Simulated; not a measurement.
**CSO (singlet): inputs that go wrong at distance O2–S3 = 1.515 Å**

2 inputs are run for CSO (singlet) as typed; the log has to tell whether the result can be used and what must change.

The runs use an electronic-structure code, Gaussian basis; the settings change from run to run.

25 further runs of the same task are left out: 10 for a known fault of the program, 1 for a mislabelled method, 13 that didn't finish, 1 set aside as unsound or not needed.

### Step 1. What is computed

The geometry derives from a PBE0/def2-TZVP stationary point (not a proven minimum). One bond is set to the value named and the two fragments are kept rigid.

3 atoms, charge 0, spin multiplicity 1.

Atoms are counted from 1 here; the program's logs count them from 0.

Bond lengths: C1–O2 1.148 Å, O2–S3 1.515 Å. Angles: C1–O2–S3 180.0°.

### Step 2. Try 1

The input, in.yaml:

```yaml
crystal:
  periodic: [false, false, false]
  atoms:
    - {symbol: C, position_ang: [0.000000, 0.000000, -1.270133]}
    - {symbol: O, position_ang: [0.000000, 0.000000, -0.122433]}
    - {symbol: S, position_ang: [0.000000, 0.000000, 1.392567]}
basis:
  gaussian: {orbitals: def2-SVP, fitting: {mean_field: def2-universal-jkfit}}
correlation: {active_space: {window: {electrons: 2, orbitals: 2}, places: [1, 2]}}
```

On the command line:

```sh
$ dft run in.yaml --threads 1 --pin off --events-out ev --progress --plain --max-ram 2393MiB
```

What it wrote:

```text
Error: invalid value for `correlation.active_space`: name one of window, places and ras
```

It took 0.03 s on 1 thread of Arm Neoverse V1, shared host.

What is wrong: The run was refused. The active space is defined twice. Cure: keep one definition.

### Step 3. Try 2

The input, in.yaml:

```yaml
crystal:
  periodic: [false, false, false]
  atoms:
    - {symbol: C, position_ang: [0.000000, 0.000000, -1.270133]}
    - {symbol: O, position_ang: [0.000000, 0.000000, -0.122433]}
    - {symbol: S, position_ang: [0.000000, 0.000000, 1.392567]}
basis:
  gaussian: {orbitals: cc-pVDZ}
magnetization: {spin_polarized: true, initial_magnetization: 4}
hamiltonian: {xc: {name: B3LYP}}
correlation: {method: ccsd, electrons: all, diis_vectors: 2}
output: {forces: true}
```

The command is unchanged.

What it wrote, cut to the lines that bear on the results:

```text
Functional definition: B3LYP
  name "B3LYP"
  cite "Stephens, Devlin, Chabalowski & Frisch, J. Phys. Chem. 98, 11623 (1994) doi:10.1021/j100096a001"
  cite "Becke, Phys. Rev. A 38, 3098 (1988) doi:10.1103/PhysRevA.38.3098"
  cite "Lee, Yang & Parr, Phys. Rev. B 37, 785 (1988) doi:10.1103/PhysRevB.37.785"
  cite "Vosko, Wilk & Nusair, Can. J. Phys. 58, 1200 (1980) doi:10.1139/p80-159"
[...]
456 factors; integrals over basis functions are off by at most 1.3e-3 eV
[...]
mean field -13907.38968216 eV, -511.0871440521 hartree, gradient 8.8e-7 eV, S^2 6.004158; 10 other end points of the search recorded, 0 dependent functions left out
reference -13873.97034740 eV, -509.8590061519 hartree; 17, 13 occupied and 29, 33 virtual orbitals, 456 factors
second order -10.32530303 eV of doubles, -0.41229783 eV of singles
cycle   1  -10.63381659 eV  change    9.8e-2 eV  update   8.7e-2
[...]
cycle  23  -11.04919101 eV  change    1.6e-7 eV  update   4.2e-7
[...]
Total energy: -13885.01953841 eV, -510.2650564322 hartree
Atom 0 at     0.000000     0.000000    -1.270133 Å, force     0.000000     0.000000   -14.675880 eV/Å
Atom 1 at     0.000000     0.000000    -0.122433 Å, force    -0.000000    -0.000000    -0.919007 eV/Å
Atom 2 at     0.000000     0.000000     1.392567 Å, force    -0.000000     0.000000    15.594888 eV/Å
Dipole moment:    -0.000000     0.000000     0.628829 e Å
```

Wall time 24 s (1 thread of Arm Neoverse V1, shared host).

What is wrong: The run converged, which proves nothing about the input. Far too many unpaired electrons are asked for. Its energy belongs to the state of multiplicity 5, not to the singlet that was meant. Fix: set initial_magnetization to that of the wanted state.

### Step 4. Summary

```
try                 level      ended                                          cause    time
  1  CASSCF(2,2)/def2-SVP    refused              the active space is defined twice  0.03 s
  2          CCSD/cc-pVDZ  converged  far too many unpaired electrons are asked for    24 s
```

1 refused, 1 converged. The input that converges on a wrong geometry or spin is the dangerous one: no error points at it, so geometry and ⟨S²⟩ have to be checked.
